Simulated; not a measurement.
# AlBH (quartet): wave-function methods side by side, def2-QZVPP

How much of the correlation energy of AlBH (quartet) does each wave-function method recover here?

Method: def2-QZVPP, core rule «outside noble gas», up to 6 orbitals frozen; program: unnamed code, Gaussian basis.

To be run: UHF; ROHF; CCSD(T) on UHF.

### 1 What is computed

The geometry is a PBE0/def2-TZVP stationary point (not a proven minimum).

3 atoms, charge 0, spin multiplicity 4.

Atoms are counted from 1 here; the program's logs count them from 0.

Bond lengths: B1–Al2 1.941 Å, B1–H3 1.185 Å. Angles: Al2–B1–H3 180.0°.

Coordinates:

```
atom   x (Å)   y (Å)    z (Å)
  B1  0.0000  0.0000   0.2519
 Al2  0.0000  0.0000  -1.6889
  H3  0.0000  0.0000   1.4370
```

In the tables R marks a restricted open-shell determinant and U an unrestricted one; energies count from the table's Hartree-Fock row.

### 2 UHF

Input file in.yaml:

```yaml
crystal:
  periodic: [false, false, false]
  atoms:
    - {symbol: B, position_ang: [0.000000, 0.000000, 0.251900]}
    - {symbol: Al, position_ang: [0.000000, 0.000000, -1.688900]}
    - {symbol: H, position_ang: [0.000000, 0.000000, 1.437000]}
basis:
  gaussian: {orbitals: "def2-QZVPP.json"}
magnetization: {spin_polarized: true, initial_magnetization: 3}
hamiltonian: {xc: hf}
output: {orbitals: {seedname: orbitals}}
```

Launch:

```sh
dft run in.yaml --threads 1 --pin off --events-out ev --progress --plain --max-ram 2393MiB
```

Standard output:

```text
Functional definition: HF
  name "HF"
  cite "Fock, Z. Phys. 61, 126 (1930) doi:10.1007/BF01340294"
  parent pbe
  exchange = exact_x
  correlation = 0
760 factors; their error is unknown
mean field evaluation 1: about -7265.8698 eV, gradient 1.2e1 eV
mean field evaluation 2: about -7267.2218 eV, gradient 5.3e0 eV
mean field evaluation 4: about -7267.5962 eV, gradient 7.3e-1 eV
mean field evaluation 8: about -7267.6300 eV, gradient 2.1e-1 eV
mean field evaluation 16: about -7267.6707 eV, gradient 2.7e-5 eV
mean field evaluation 32: about -7262.9142 eV, gradient 1.0e1 eV
mean field evaluation 64: about -7267.1818 eV, gradient 1.9e0 eV
mean field -7267.67068223 eV, -267.0819713680 hartree, gradient 2.8e-5 eV, S^2 3.759943; 0 other end points of the search recorded, 0 dependent functions left out
reference -7267.67068223 eV, -267.0819713680 hartree; 11, 8 occupied and 146, 149 virtual orbitals, 760 factors
Total energy: -7267.67068223 eV, -267.0819713680 hartree
```

Run time: 5 s. Hardware: 1 thread of Arm Neoverse V2, shared host; peak memory 0.29 GiB.

From the report: ⟨S²⟩ of the determinant 3.760 (pure quartet: 3.75).

### 3 ROHF

in.yaml: that of step 2 with these lines changed.

```diff
@@ -8,3 +8,3 @@
   gaussian: {orbitals: "def2-QZVPP.json"}
-magnetization: {spin_polarized: true, initial_magnetization: 3}
+magnetization: {spin_polarized: false, initial_magnetization: 3}
 hamiltonian: {xc: hf}
```

Same command.

Standard output:

```text
Functional definition: HF
  name "HF"
  cite "Fock, Z. Phys. 61, 126 (1930) doi:10.1007/BF01340294"
  parent pbe
  exchange = exact_x
  correlation = 0
760 factors; their error is unknown
mean field evaluation 1: about -7266.2126 eV, gradient 1.2e1 eV
mean field evaluation 2: about -7267.0928 eV, gradient 6.8e0 eV
mean field evaluation 4: about -7267.5171 eV, gradient 7.5e-1 eV
mean field evaluation 8: about -7267.5612 eV, gradient 2.1e-1 eV
mean field evaluation 16: about -7266.2477 eV, gradient 1.2e1 eV
mean field evaluation 32: about -7267.4133 eV, gradient 1.3e0 eV
mean field -7267.59715241 eV, -267.0792691967 hartree, gradient 5.0e-5 eV, S^2 3.750000; 0 other end points of the search recorded, 0 dependent functions left out
reference -7267.59715241 eV, -267.0792691967 hartree; 11, 8 occupied and 146, 149 virtual orbitals, 760 factors
Total energy: -7267.59715241 eV, -267.0792691967 hartree
```

Wall time 3.8 s (1 thread of Arm Neoverse V2, shared host); peak memory 0.29 GiB.

### 4 CCSD(T) on UHF

in.yaml: that of step 3 with these lines changed.

```diff
@@ -8,4 +8,3 @@
   gaussian: {orbitals: "def2-QZVPP.json"}
-magnetization: {spin_polarized: false, initial_magnetization: 3}
-hamiltonian: {xc: hf}
-output: {orbitals: {seedname: orbitals}}
+magnetization: {spin_polarized: true, initial_magnetization: 3}
+correlation: {method: ccsd_t, electrons: outside_noble_gas}
```

Launch:

```sh
dft run in.yaml --threads 4 --pin off --events-out ev --progress --plain --max-ram 9574MiB
```

Standard output (excerpt; [...] marks lines left out):

```text
Functional definition: HF
  name "HF"
  cite "Fock, Z. Phys. 61, 126 (1930) doi:10.1007/BF01340294"
  parent pbe
[...]
932 factors; integrals over basis functions are off by at most 9.5e-4 eV
[...]
mean field -7267.67088981 eV, -267.0819789963 hartree, gradient 1.3e-6 eV, S^2 3.759943; 6 other end points of the search recorded, 0 dependent functions left out
determinant -7267.67088981 eV, -267.0819789963 hartree, with singles and doubles -7271.91695704 eV, -267.2380190889 hartree
determinant -7265.63387878 eV, -267.0071202215 hartree, with singles and doubles -7269.26833825 eV, -267.1406841436 hartree
determinant -7264.39347237 eV, -266.9615361268 hartree, with singles and doubles -7268.86863987 eV, -267.1259954990 hartree
6 core orbitals not correlated: weight in the atoms' cores, before any rotation towards them, 1.000 or more for the frozen orbitals, at most 0.000 for the correlated occupied ones
reference -7267.67088981 eV, -267.0819789963 hartree; 5, 2 occupied and 146, 149 virtual orbitals, 932 factors
second order -3.55797757 eV of doubles, -0.00000000 eV of singles
cycle   1  -4.09056002 eV  change   -3.4e-1 eV  update   2.2e-2
[...]
cycle   9  -4.11336447 eV  change    2.7e-6 eV  update   8.4e-6
perturbative correction -0.22848111 eV, -0.0083965261 hartree
Total energy: -7272.01273539 eV, -267.2415388785 hartree
```

Run time: 8 s. Hardware: 4 threads of Arm Neoverse V2, shared host; peak memory 1.6 GiB.

From the report: ⟨S²⟩ of the determinant 3.760 (pure quartet: 3.75); correlation -4.3418 eV; T1 0.024; largest double amplitude 0.06.

### 5 All levels against the top one

No level here is safe as a reference; UCCSD(T) serves as a yardstick only. 

Differences are taken before rounding.

```
  method  energy from the lowest RHF (meV)  from UCCSD(T) (meV)  time
     RHF                               0.0              +4415.6      
     UHF                             -73.7              +4341.8      
    UMP2                           -3631.7               +783.9      
   UCCSD                           -4187.1               +228.5      
UCCSD(T)                           -4415.6                    0   8 s
```

### 6 Results

```
                     quantity       value
UCCSD(T) below the RHF energy  -4.4156 eV
           UMP2 from UCCSD(T)  +783.9 meV
```
